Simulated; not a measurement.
# AlC+ (triplet): inputs that go wrong

5 inputs are run for AlC+ (triplet) as typed; the log has to tell whether the result can be used and what must change.

Method: the settings change from run to run; program: unnamed code, Gaussian basis.

14 further runs of the same task are left out: 4 that didn't finish, 10 set aside as unsound or not needed.

**1. The system**

The geometry is a PBE0/def2-TZVP stationary point (not a proven minimum) of the parent state, kept for this charge and spin.

2 atoms, charge 1, spin multiplicity 3.

Atoms are counted from 1 here; the program's logs count them from 0.

Bond lengths: Al1–C2 1.967 Å.

**2. Input 1**

File in.yaml:

```yaml
crystal:
  periodic: [false, false, false]
  atoms:
    - {symbol: Al, position_ang: [0.000000, 0.000000, 0.000000]}
    - {symbol: C, position_ang: [0.000000, 0.000000, 1.966767]}
basis:
  gaussian: {orbitals: def2-SVP}
total_charge: 1
magnetization: {spin_polarized: false, initial_magnetization: 2}
correlation: {method: fic_nevpt4_sd, electrons: outside_noble_gas, active_space: {window: {electrons: 2, orbitals: 3}, states: [{multiplicity: 3, weights: [1, 0.5, 1, 1]}]}}
```

The run is started by

```sh
$ dft run in.yaml --threads 1 --pin off --events-out ev --progress --plain --max-ram 2393MiB
```

The log of the run:

```text
Functional definition: HF
  name "HF"
  cite "Fock, Z. Phys. 61, 126 (1930) doi:10.1007/BF01340294"
  parent pbe
  exchange = exact_x
  correlation = 0
514 factors; integrals over basis functions are off by at most 1.7e-7 eV
mean field evaluation 1: about -7593.6224 eV, gradient 2.5e1 eV
mean field evaluation 2: about -7593.6249 eV, gradient 2.5e1 eV
mean field evaluation 4: about -7596.6436 eV, gradient 5.4e0 eV
mean field evaluation 8: about -7597.0897 eV, gradient 4.9e-1 eV
mean field evaluation 16: about -7597.2176 eV, gradient 7.6e-4 eV
mean field evaluation 32: about -7593.6224 eV, gradient 2.5e1 eV
mean field evaluation 64: about -7597.2176 eV, gradient 1.3e-6 eV
mean field evaluation 96: about -7594.1599 eV, gradient 8.4e-1 eV
mean field evaluation 128: about -7597.2176 eV, gradient 6.8e-5 eV
mean field evaluation 160: about -7581.7263 eV, gradient 4.3e1 eV
mean field -7597.40860340 eV, -279.1996164666 hartree, gradient 7.2e-6 eV, S^2 2.000000; 14 other end points of the search recorded, 0 dependent functions left out
reference -7597.39567941 eV, -279.1991415186 hartree; 10, 8 occupied and 22, 24 virtual orbitals, 514 factors
Error: 4 states are sought, and the space of determinants holds 3 states of this symmetry and spin
```

It took 0.78 s on 1 thread of Arm Neoverse V1, shared host.

What is wrong: The run stopped with an error. It says: «4 states are sought, and the space of determinants holds 3 states of this symmetry and spin». Cure: ask for fewer states or enlarge the space.

**3. Input 2**

File in.yaml:

```yaml
crystal:
  periodic: [false, false, false]
  atoms:
    - {symbol: Al, position_ang: [0.000000, 0.000000, 0.000000]}
    - {symbol: C, position_ang: [0.000000, 0.000000, 1.966767]}
basis:
  gaussian: {orbitals: def2-TZVP}
total_charge: 1
magnetization: {spin_polarized: false, initial_magnetization: 2}
correlation: {active_space: {window: {electrons: 4, orbitals: 4}, states: [{multiplicity: 3, weights: [1, 1]}], root: 5}}
```

Launched as before.

The log of the run:

```text
Error: the active space averages no state 5, counted from zero
```

Wall time 0.03 s (1 thread of Arm Neoverse V1, shared host).

What is wrong: The run was refused. The root asked for lies beyond the states averaged. Fix: average more states or name a lower root.

**4. Input 3**

File in.yaml:

```yaml
crystal:
  periodic: [false, false, false]
  atoms:
    - {symbol: Al, position_ang: [0.000000, 0.000000, 0.000000]}
    - {symbol: C, position_ang: [0.000000, 0.000000, 1.966767]}
basis:
  gaussian: {orbitals: 6-31G}
total_charge: 1
magnetization: {spin_polarized: false, initial_magnetization: 2}
correlation: {method: mp2, frozen_orbitals: {Al: 0}}
output: {forces: true}
```

The command is unchanged.

The log of the run:

```text
Functional definition: HF
  name "HF"
  cite "Fock, Z. Phys. 61, 126 (1930) doi:10.1007/BF01340294"
  parent pbe
  exchange = exact_x
  correlation = 0
Error: "frozen_orbitals" has no count for C
```

Wall time 0.03 s (1 thread of Arm Neoverse V1, shared host).

What is wrong: The run was refused. The frozen-orbital counts are incomplete or too large. Fix: leave frozen_orbitals out, or give each element a count that its core has.

**5. Input 4**

File in.yaml:

```yaml
crystal:
  periodic: [false, false, false]
  atoms:
    - {symbol: Al, position_ang: [0.000000, 0.000000, 0.000000]}
    - {symbol: C, position_ang: [0.000000, 0.000000, 1.966767]}
basis:
  gaussian: {orbitals: cc-pVTZ}
total_charge: 1
magnetization: {spin_polarized: false, initial_magnetization: 2}
correlation: {method: ccsd, electrons: valence, diis_vectors: 12}
accuracy: high
scf: {omitted_lower_state_checks: [cluster_reference]}
nroots: 3
```

The command is unchanged.

The log of the run:

```text
Error: YAML parse error: error: line 13 column 1: unknown field `nroots`, expected one of crystal, accuracy, basis, kpoints, hamiltonian, magnetization, projection, total_charge, correlation, batch, efield, external_charges, scf, relax, neb, saddle, md, ramp, phonons, dielectric, real_time, elastic, magnetic_configurations, gw, evaluate, workflow, output, checkpoint, execution
  --> <input>:13:1
   |
11 | accuracy: high
12 | scf: {omitted_lower_state_checks: [cluster_reference]}
13 | nroots: 3
   | ^ unknown field `nroots`, expected one of crystal, accuracy, basis, kpoints, hamiltonian, magnetization, projection, total_charge, correlation, batch, efield, external_charges, scf, relax, neb, saddle, md, ramp, phonons, dielectric, real_time, elastic, magnetic_configurations, gw, evaluate, workflow, output, checkpoint, execution
```

Wall time 0.03 s (1 thread of Arm Neoverse V1, shared host).

What is wrong: The run was refused. The input holds a key that the program doesn't read here. To mend it, remove it or spell it as the reference does.

**6. Input 5**

File in.yaml:

```yaml
crystal:
  periodic: [false, false, false]
  atoms:
    - {symbol: Al, position_ang: [0.000000, 0.000000, 0.000000]}
    - {symbol: C, position_ang: [0.000000, 0.000000, 1.966767]}
basis:
  gaussian: {orbitals: cc-pVTZ}
total_charge: 1
magnetization: {spin_polarized: false, initial_magnetization: 2}
correlation: {active_space: {window: {electrons: 40, orbitals: 30}}}
```

Same command.

The log of the run:

```text
Functional definition: HF
  name "HF"
  cite "Fock, Z. Phys. 61, 126 (1930) doi:10.1007/BF01340294"
  parent pbe
  exchange = exact_x
  correlation = 0
399 factors; integrals over basis functions are off by at most 1.5e-3 eV
mean field evaluation 1: about -7597.3645 eV, gradient 2.7e1 eV
mean field evaluation 2: about -7597.4446 eV, gradient 2.7e1 eV
mean field evaluation 4: about -7599.7048 eV, gradient 1.2e1 eV
mean field evaluation 8: about -7601.1284 eV, gradient 1.2e0 eV
mean field evaluation 16: about -7601.1414 eV, gradient 2.2e-6 eV
mean field evaluation 32: about -7601.1435 eV, gradient 2.0e-6 eV
mean field evaluation 64: about -7600.9365 eV, gradient 8.9e-5 eV
mean field evaluation 96: about -7597.6808 eV, gradient 1.3e-6 eV
mean field evaluation 128: about -7599.4647 eV, gradient 1.2e1 eV
mean field evaluation 160: about -7601.1434 eV, gradient 3.7e-2 eV
mean field evaluation 192: about -7600.9325 eV, gradient 3.8e-1 eV
mean field evaluation 224: about -7601.1414 eV, gradient 9.6e-5 eV
mean field -7601.14350346 eV, -279.3368715119 hartree, gradient 9.1e-6 eV, S^2 2.000000; 14 other end points of the search recorded, 0 dependent functions left out
reference -7601.14350346 eV, -279.3368715119 hartree; 10, 8 occupied and 54, 56 virtual orbitals, 399 factors
Error: 40 electrons in 30 orbitals form no window around the highest filled level of the reference
```

It took 1.9 s on 1 thread of Arm Neoverse V1, shared host.

**Diagnosis.** The run stopped with an error. The active window can't be built from these electrons and orbitals. Cure: choose counts that fit the spin, the electrons and the basis.

**7. How the runs ended**

| input | level | ended | cause | time |
| --- | --- | --- | --- | --- |
| 1 | NEVPT4(SD)(2,3)/def2-SVP | stopped by an error | 4 states are sought, and the space of determinants holds 3 states of this symmetry and spin | 0.78 s |
| 2 | CASSCF(4,4)/def2-TZVP | refused | the root asked for lies beyond the states averaged | 0.03 s |
| 3 | MP2 on ROHF/6-31G | refused | the frozen-orbital counts are incomplete or too large | 0.03 s |
| 4 | CCSD on ROHF/cc-pVTZ | refused | the input holds a key that the program doesn't read here | 0.03 s |
| 5 | CASSCF(40,30)/cc-pVTZ | stopped by an error | the active window can't be built from these electrons and orbitals | 1.9 s |

2 stopped by an error, 3 refused.
